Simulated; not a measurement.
# SiH3+ (triplet): wave-function methods side by side at a displaced geometry (v2), cc-pVDZ, part 2 of 2

Gaussian basis; cc-pVDZ, core rule «outside noble gas», up to 5 orbitals frozen. Earlier steps stand in the parts before.

### 9 CASSCF and MRCISD+Q, 6 electrons in 7 orbitals

File in.yaml:

```yaml
crystal:
  periodic: [false, false, false]
  atoms:
    - {symbol: Si, position_ang: [0.008368, 0.070728, -0.079899]}
    - {symbol: H, position_ang: [-0.156506, -1.214045, -0.813037]}
    - {symbol: H, position_ang: [0.359435, -0.350734, 1.510569]}
    - {symbol: H, position_ang: [-0.436098, -0.406004, 1.528783]}
basis:
  gaussian: {orbitals: cc-pVDZ}
total_charge: 1
magnetization: {spin_polarized: false, initial_magnetization: 2}
correlation: {method: fic_mrcisd_q, electrons: outside_noble_gas, active_space: {window: {electrons: 6, orbitals: 7}, shells: [{species: H, l: s, shell: 1}, {species: Si, l: s, shell: 3}, {species: Si, l: p, shell: 3}]}}
```

Launch:

```
> dft run in.yaml --threads 1 --pin off --events-out ev --progress --plain --max-ram 2393MiB
```

The program printed (excerpt; [...] marks lines left out):

```text
Functional definition: HF
  name "HF"
  cite "Fock, Z. Phys. 61, 126 (1930) doi:10.1007/BF01340294"
  parent pbe
[...]
612 factors; integrals over basis functions are off by at most 1.9e-7 eV
[...]
mean field -7897.96147441 eV, -290.2447307539 hartree, gradient 3.8e-6 eV, S^2 2.000000; 0 other end points of the search recorded, 0 dependent functions left out
reference -7897.96147441 eV, -290.2447307539 hartree; 9, 7 occupied and 24, 26 virtual orbitals, 612 factors
state -7899.18182911 eV, -290.2895779622 hartree
contracted CI cycle   1: correlation 0.00000000 eV, 0.0000000000 hartree, residual 9.12e0 eV
contracted CI cycle   2: correlation -1.42216483 eV, -0.0522635934 hartree, residual 2.06e0 eV
contracted CI cycle   3: correlation -1.49118554 eV, -0.0548000579 hartree, residual 4.80e-1 eV
contracted CI cycle   4: correlation -1.49471670 eV, -0.0549298256 hartree, residual 1.26e-1 eV
contracted CI cycle   5: correlation -1.49495763 eV, -0.0549386796 hartree, residual 3.36e-2 eV
contracted CI cycle   6: correlation -1.49497590 eV, -0.0549393510 hartree, residual 9.84e-3 eV
contracted CI cycle   7: correlation -1.49497734 eV, -0.0549394039 hartree, residual 2.93e-3 eV
contracted CI cycle   8: correlation -1.49497747 eV, -0.0549394085 hartree, residual 8.22e-4 eV
state -7899.18182911 eV, -290.2895779622 hartree; corrected -7900.72675634 eV, -290.3463529906 hartree
Total energy: -7900.72675634 eV, -290.3463529906 hartree
Checks for a lower state left out: starts, orbital_swaps
```

It took 2.1 s on 1 thread of Arm Neoverse V2, shared host.

From the report: 1,225 determinants; active occupations 1.98, 1.97, 1.00, 1.00, 0.02, 0.02, 0.01.

### 10 CASSCF and NEVPT4(SD), 6 electrons in 7 orbitals

File in.yaml:

```yaml
crystal:
  periodic: [false, false, false]
  atoms:
    - {symbol: Si, position_ang: [0.008368, 0.070728, -0.079899]}
    - {symbol: H, position_ang: [-0.156506, -1.214045, -0.813037]}
    - {symbol: H, position_ang: [0.359435, -0.350734, 1.510569]}
    - {symbol: H, position_ang: [-0.436098, -0.406004, 1.528783]}
basis:
  gaussian: {orbitals: cc-pVDZ}
total_charge: 1
magnetization: {spin_polarized: false, initial_magnetization: 2}
correlation: {method: fic_nevpt4_sd, electrons: outside_noble_gas, active_space: {window: {electrons: 6, orbitals: 7}, shells: [{species: H, l: s, shell: 1}, {species: Si, l: s, shell: 3}, {species: Si, l: p, shell: 3}]}}
```

The command is unchanged.

The program printed:

```text
Functional definition: HF
  name "HF"
  cite "Fock, Z. Phys. 61, 126 (1930) doi:10.1007/BF01340294"
  parent pbe
  exchange = exact_x
  correlation = 0
612 factors; integrals over basis functions are off by at most 1.9e-7 eV
mean field evaluation 1: about -7897.1218 eV, gradient 8.5e0 eV
mean field evaluation 2: about -7897.1246 eV, gradient 8.5e0 eV
mean field evaluation 4: about -7897.9484 eV, gradient 7.6e-1 eV
mean field evaluation 8: about -7897.9615 eV, gradient 2.2e-3 eV
mean field -7897.96147441 eV, -290.2447307539 hartree, gradient 3.8e-6 eV, S^2 2.000000; 0 other end points of the search recorded, 0 dependent functions left out
reference -7897.96147441 eV, -290.2447307539 hartree; 9, 7 occupied and 24, 26 virtual orbitals, 612 factors
state -7899.18182911 eV, -290.2895779622 hartree
state -7899.18182911 eV, -290.2895779622 hartree; corrected -7900.65503562 eV, -290.3437173026 hartree
Total energy: -7900.65503562 eV, -290.3437173026 hartree
Checks for a lower state left out: starts, orbital_swaps
```

Wall time 1.9 s (1 thread of Arm Neoverse V2, shared host).

From the report: 1,225 determinants; active occupations 1.98, 1.97, 1.00, 1.00, 0.02, 0.02, 0.01.

### 11 CASSCF and NEVPT2, 6 electrons in 7 orbitals

File in.yaml:

```yaml
crystal:
  periodic: [false, false, false]
  atoms:
    - {symbol: Si, position_ang: [0.008368, 0.070728, -0.079899]}
    - {symbol: H, position_ang: [-0.156506, -1.214045, -0.813037]}
    - {symbol: H, position_ang: [0.359435, -0.350734, 1.510569]}
    - {symbol: H, position_ang: [-0.436098, -0.406004, 1.528783]}
basis:
  gaussian: {orbitals: cc-pVDZ}
total_charge: 1
magnetization: {spin_polarized: false, initial_magnetization: 2}
correlation: {method: sc_nevpt2, electrons: outside_noble_gas, active_space: {window: {electrons: 6, orbitals: 7}, shells: [{species: H, l: s, shell: 1}, {species: Si, l: s, shell: 3}, {species: Si, l: p, shell: 3}]}}
```

Same command.

The program printed:

```text
Functional definition: HF
  name "HF"
  cite "Fock, Z. Phys. 61, 126 (1930) doi:10.1007/BF01340294"
  parent pbe
  exchange = exact_x
  correlation = 0
612 factors; integrals over basis functions are off by at most 1.9e-7 eV
mean field evaluation 1: about -7897.1218 eV, gradient 8.5e0 eV
mean field evaluation 2: about -7897.1246 eV, gradient 8.5e0 eV
mean field evaluation 4: about -7897.9484 eV, gradient 7.6e-1 eV
mean field evaluation 8: about -7897.9615 eV, gradient 2.2e-3 eV
mean field -7897.96147441 eV, -290.2447307539 hartree, gradient 3.8e-6 eV, S^2 2.000000; 0 other end points of the search recorded, 0 dependent functions left out
reference -7897.96147441 eV, -290.2447307539 hartree; 9, 7 occupied and 24, 26 virtual orbitals, 612 factors
state -7899.18182911 eV, -290.2895779622 hartree
state -7899.18182911 eV, -290.2895779622 hartree; corrected -7900.24560614 eV, -290.3286710469 hartree
Total energy: -7900.24560614 eV, -290.3286710469 hartree
Checks for a lower state left out: starts, orbital_swaps
```

Wall time 1.6 s (1 thread of Arm Neoverse V2, shared host).

From the report: 1,225 determinants; active occupations 1.98, 1.97, 1.00, 1.00, 0.02, 0.02, 0.01.

### 12 Full CI

Changes to in.yaml since step 11:

```diff
@@ -11,2 +11,2 @@
 magnetization: {spin_polarized: false, initial_magnetization: 2}
-correlation: {method: sc_nevpt2, electrons: outside_noble_gas, active_space: {window: {electrons: 6, orbitals: 7}, shells: [{species: H, l: s, shell: 1}, {species: Si, l: s, shell: 3}, {species: Si, l: p, shell: 3}]}}
+correlation: {method: fci, electrons: outside_noble_gas}
```

The command is unchanged.

The program printed:

```text
Functional definition: HF
  name "HF"
  cite "Fock, Z. Phys. 61, 126 (1930) doi:10.1007/BF01340294"
  parent pbe
  exchange = exact_x
  correlation = 0
612 factors; integrals over basis functions are off by at most 1.9e-7 eV
mean field evaluation 1: about -7897.1218 eV, gradient 8.5e0 eV
mean field evaluation 2: about -7897.1246 eV, gradient 8.5e0 eV
mean field evaluation 4: about -7897.9484 eV, gradient 7.6e-1 eV
mean field evaluation 8: about -7897.9615 eV, gradient 2.2e-3 eV
mean field -7897.96147441 eV, -290.2447307539 hartree, gradient 3.8e-6 eV, S^2 2.000000; 0 other end points of the search recorded, 0 dependent functions left out
mean field evaluation 16: about -7898.0086 eV, gradient 1.7e-1 eV
5 core orbitals not correlated: weight in the atoms' cores, before any rotation towards them, 1.000 or more for the frozen orbitals, at most 0.000 for the correlated occupied ones
reference -7897.96147441 eV, -290.2447307539 hartree; 4, 2 occupied and 24, 26 virtual orbitals, 612 factors
state -7900.74574034 eV, -290.3470506398 hartree
Total energy: -7900.74574034 eV, -290.3470506398 hartree
```

Wall time 39 s (1 thread of Arm Neoverse V2, shared host); peak memory 0.84 GiB.

From the report: 10,732,176 determinants, symmetry A.

### 13 How many determinants matter

Natural occupations of the FCI state about the gap (report; correlated orbitals 1 to 10): 1.960, 1.942, 0.992, 0.985, 0.027, 0.023, 0.021, 0.009, 0.008, 0.006. The count of effectively unpaired electrons, Σ n²(2 − n)², is 2.03; a single determinant of this spin has 2.

### 14 Misses and costs

The yardstick is full CI for this spin, exact in this basis with these frozen cores. Rows without a time come out of other runs: HF, MP2 and CCSD of CCSD(T), CCSDT of CCSDT(Q), CASSCF and MRCISD of the multireference runs. The times of RCCSD(T), UCCSD(T) include forces.

Differences are taken before rounding.

```tsv
method	energy from the lowest RHF (meV)	from FCI (meV)	time
RHF	0.0	+2784.3	
UHF	-48.1	+2736.2	
RMP2	-2069.3	+714.9	
UMP2	-2076.9	+707.4	
CISD	-2649.6	+134.7	0.3 s
RCCSD	-2713.3	+70.9	
UCCSD	-2715.0	+69.3	
RCCSD(T)	-2765.7	+18.6	0.69 s
UCCSD(T)	-2766.3	+18.0	0.69 s
BCCD(T)	-2765.9	+18.4	0.33 s
RCCSDT	-2783.1	+1.2	
UCCSDT	-2783.6	+0.7	
RCCSDT(Q)	-2784.0	+0.3	2.6 s
UCCSDT(Q)	-2784.6	-0.3	2.3 s
CASSCF valence	-1220.4	+1563.9	
NEVPT2 valence	-2284.2	+500.1	1.6 s
NEVPT4(SD) valence	-2693.6	+90.7	1.9 s
MRCISD valence	-2715.4	+68.9	
MRCISD+Q valence	-2765.3	+19.0	2.1 s
FCI	-2784.3	0	39 s
```

Among the levels timed on like hardware and quicker than the yardstick, those that no quicker one beats, quickest first: CISD (0.3 s, +134.7 meV); BCCD(T) (0.33 s, +18.4 meV); UCCSD(T) (0.69 s, +18.0 meV); UCCSDT(Q) (2.3 s, -0.3 meV); RCCSDT(Q) (2.6 s, +0.3 meV).

### 15 What came out

This closing draws on all 2 parts.

| quantity | value |
| --- | --- |
| FCI below the RHF energy | -2.7843 eV |
| RMP2 from FCI | +714.9 meV |
| UMP2 from FCI | +707.4 meV |
| RCCSD from FCI | +70.9 meV |
| RCCSD(T) from FCI | +18.6 meV |
| UCCSD(T) from FCI | +18.0 meV |
| RCCSDT(Q) from FCI | +0.3 meV |
| UCCSDT(Q) from FCI | -0.3 meV |
| NEVPT2 valence from FCI | +500.1 meV |
| NEVPT4(SD) valence from FCI | +90.7 meV |
| MRCISD+Q valence from FCI | +19.0 meV |
| levels within 1 kcal/mol (43 meV) | RCCSD(T), UCCSD(T), BCCD(T), RCCSDT, UCCSDT, RCCSDT(Q), UCCSDT(Q), MRCISD+Q valence |
| T1 diagnostic | 0.024 |
| effectively unpaired electrons | 2.03 |

In words: RCCSD(T) lands +18.6 meV from the yardstick (0.7 % of the correlation energy). One determinant dominates. Of the multireference levels listed MRCISD+Q valence comes nearest in total energy (+19.0 meV), which doesn't show that its space is the better one. These misses are within one basis, not against nature; the frozen cores of restricted and unrestricted runs differ, which can shift their rows.

RCCSDT(Q) reaches 0.3 meV from the reference in 2.6 s, where FCI took 39 s; the quickest level in the cost chart, CISD, takes 0.3 s and misses by 134.7 meV.
